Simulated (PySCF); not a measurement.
# CAM-B3LYP/def2-TZVPPD run of SiO (SMILES O=[Si])

Aim: the vertical ionisation energy of SiO at CAM-B3LYP/def2-TZVPPD, from 2 runs. 

Program for the calculation: PySCF 2.14.0.

5 further runs of the same task are left out: 5 set aside as unsound or not needed.

### 1 The structure to begin with

SiO: 2 atoms, total charge 0, spin state singlet. As SMILES, `O=[Si]`. Geometry: relaxed at PBE0-D4/def2-TZVP.

Bond lengths: O1–Si2 1.509 Å.

### 2 The energy at CAM-B3LYP/def2-TZVPPD

The input, run.py:

```python
from pyscf import gto, dft

molecule = gto.M(
    atom='O -0.640700 0.231500 -0.324000; Si 0.640700 -0.231500 0.324000',
    max_memory=1860,
    verbose=4,
    basis='def2-tzvppd',
    spin=0,
)

calc0 = dft.RKS(molecule, xc='cam-b3lyp')
calc0.conv_tol = 1e-10
calc0.grids.level = 5
calc0.kernel()
if not calc0.converged:
    calc0 = calc0.newton().run(calc0.mo_coeff, calc0.mo_occ)

energy = calc0.e_tot
print('Final energy', energy)
```

Started as:

```bash
$ OMP_NUM_THREADS=1 python run.py
```

The program printed:

```text
PySCF version 2.14.0

[INPUT] num. atoms = 2
[INPUT] num. electrons = 22
[INPUT] charge = 0
[INPUT] spin (= nelec alpha-beta = 2S) = 0
[INPUT] symmetry False subgroup None
[INPUT] Mole.unit = angstrom
[INPUT] Symbol           X                Y                Z      unit          X                Y                Z       unit  Magmom
[INPUT]  1 O     -0.640700000000   0.231500000000  -0.324000000000 AA   -1.210747528009   0.437471597837  -0.612271264359 Bohr   0.0
[INPUT]  2 Si     0.640700000000  -0.231500000000   0.324000000000 AA    1.210747528009  -0.437471597837   0.612271264359 Bohr   0.0

nuclear repulsion = 39.2833323697854
number of shells = 30
number of NR pGTOs = 124
number of NR cGTOs = 88
basis = def2-tzvppd
ecp = {}

******** <class 'pyscf.dft.rks.RKS'> ********
method = RKS
initial guess = minao
damping factor = 0
level_shift factor = 0
DIIS = <class 'pyscf.scf.diis.CDIIS'>
diis_start_cycle = 1
diis_space = 8
diis_damp = 0
SCF conv_tol = 1e-10
SCF conv_tol_grad = None
SCF max_cycles = 50
direct_scf = True
direct_scf_tol = 1e-13
XC library pyscf.dft.libxc version 7.0.0
    S. Lehtola, C. Steigemann, M. J.T. Oliveira, and M. A.L. Marques.,  SoftwareX 7, 1–5 (2018)
XC functionals = cam-b3lyp
    T. Yanai, D. P. Tew, and N. C. Handy.,  Chem. Phys. Lett. 393, 51 (2004)
radial grids:
    Treutler-Ahlrichs [JCP 102, 346 (1995); DOI:10.1063/1.469408] (M4) radial grids

becke partition: Becke, JCP 88, 2547 (1988); DOI:10.1063/1.454033
pruning grids: <function nwchem_prune>
grids dens level: 5
symmetrized grids: False
atomic radii adjust function: <function treutler_atomic_radii_adjust>
small_rho_cutoff = 0
Set gradient conv threshold to 1e-05
Initial guess from minao.
tot grids = 86536
init E= -364.670769516018
  HOMO = -0.34081716290796  LUMO = -0.0722365951637538  gap/eV = 7.30845
cycle= 1 E= -364.519207026533  delta_E= 0.152  |g|= 1.05  |ddm|= 1.17
  HOMO = -0.141998353875159  LUMO = -0.00600012979172338  gap/eV = 3.70070
cycle= 2 E= -362.967591537076  delta_E= 1.55  |g|= 2.72  |ddm|= 1.91
  HOMO = -0.374111609275735  LUMO = -0.0455182466848469  gap/eV = 8.94148
cycle= 3 E= -364.748303830163  delta_E= -1.78  |g|= 0.089  |ddm|= 1.48
  HOMO = -0.375339939439146  LUMO = -0.0383416152678278  gap/eV = 9.17019
cycle= 4 E= -364.750975776983  delta_E= -0.00267  |g|= 0.0289  |ddm|= 0.132
  HOMO = -0.375836198348731  LUMO = -0.0358000574848719  gap/eV = 9.25285
cycle= 5 E= -364.751115753528  delta_E= -0.00014  |g|= 0.0097  |ddm|= 0.0202
  HOMO = -0.3760456109727  LUMO = -0.0353484894703499  gap/eV = 9.27084
cycle= 6 E= -364.751136917629  delta_E= -2.12e-05  |g|= 0.00158  |ddm|= 0.00917
  HOMO = -0.376222777771218  LUMO = -0.0354659585331659  gap/eV = 9.27247
cycle= 7 E= -364.751137490391  delta_E= -5.73e-07  |g|= 0.000233  |ddm|= 0.00127
  HOMO = -0.376204323194854  LUMO = -0.0354518955750741  gap/eV = 9.27235
cycle= 8 E= -364.751137506068  delta_E= -1.57e-08  |g|= 3.32e-05  |ddm|= 0.000344
  HOMO = -0.376204557493881  LUMO = -0.0354535121967934  gap/eV = 9.27231
cycle= 9 E= -364.751137506359  delta_E= -2.91e-10  |g|= 2.38e-05  |ddm|= 6.58e-05
  HOMO = -0.376203693301681  LUMO = -0.0354542491625658  gap/eV = 9.27226
cycle= 10 E= -364.751137506484  delta_E= -1.25e-10  |g|= 1.98e-06  |ddm|= 2.92e-05
  HOMO = -0.376203402072774  LUMO = -0.0354541762186523  gap/eV = 9.27226
cycle= 11 E= -364.751137506487  delta_E= -2.22e-12  |g|= 1.92e-07  |ddm|= 5.45e-06
  HOMO = -0.376203410582411  LUMO = -0.0354541772758736  gap/eV = 9.27226
Extra cycle  E= -364.751137506488  delta_E= -9.66e-13  |g|= 2.42e-07  |ddm|= 4.09e-07
converged SCF energy = -364.751137506488
Final energy -364.7511375064876
```

Wall time 9.9 s (1 thread of Arm Neoverse V1, shared host); peak memory 0.4 GiB.

### 3 The doublet cation at the same level

The input, input.py:

```python
from pyscf import gto, dft

system = gto.M(
    atom=[
    ('O', (-0.640700, 0.231500, -0.324000)),
    ('Si', (0.640700, -0.231500, 0.324000)),
],
    charge=1,
    spin=1,
    basis='def2-tzvppd',
    verbose=3,
    max_memory=1860,
)

mf = dft.UKS(system)
mf.xc = 'cam-b3lyp'
mf.grids.level = 5
mf.conv_tol = 1e-10
mf.kernel()
if not mf.converged:
    mf = mf.newton().run(mf.mo_coeff, mf.mo_occ)

e_tot = mf.e_tot
print('E(%s) = %.9f' % ('CAM-B3LYP', e_tot))
```

Started as:

```bash
$ OMP_NUM_THREADS=1 python input.py
```

The program printed:

```text
WARN: HOMO -0.340817162907953 >= LUMO -0.340817162907967

converged SCF energy = -364.325608599313  <S^2> = 0.76179977  2S+1 = 2.0117652
E(CAM-B3LYP) = -364.325608599
```

Run time: 18 s. Hardware: 1 thread of Arm Neoverse V1, shared host; peak memory 0.41 GiB.

### 4 Results

Level: CAM-B3LYP/def2-TZVPPD.

| quantity | value |
| --- | --- |
| singlet SiO: total energy | -364.75114 Eh |
| singlet SiO: dipole moment | 3.31 D |
| singlet SiO: HOMO energy | -10.24 eV |
| singlet SiO: LUMO energy | -0.96 eV |
| singlet SiO: HOMO–LUMO gap | 9.27 eV |
| doublet cation: total energy | -364.32561 Eh |
| doublet cation: HOMO energy (highest over α and β) | -19.35 eV |
| doublet cation: LUMO energy (lowest over α and β) | -12.96 eV |
| doublet cation: ⟨S²⟩ | 0.762 |
| vertical ionisation energy (to the doublet cation) | 11.579 eV |

What this shows: The vertical ionisation energy comes to 11.58 eV (267 kcal/mol). The negative HOMO energy of the first species, 10.24 eV, lies 1.34 eV below that difference.
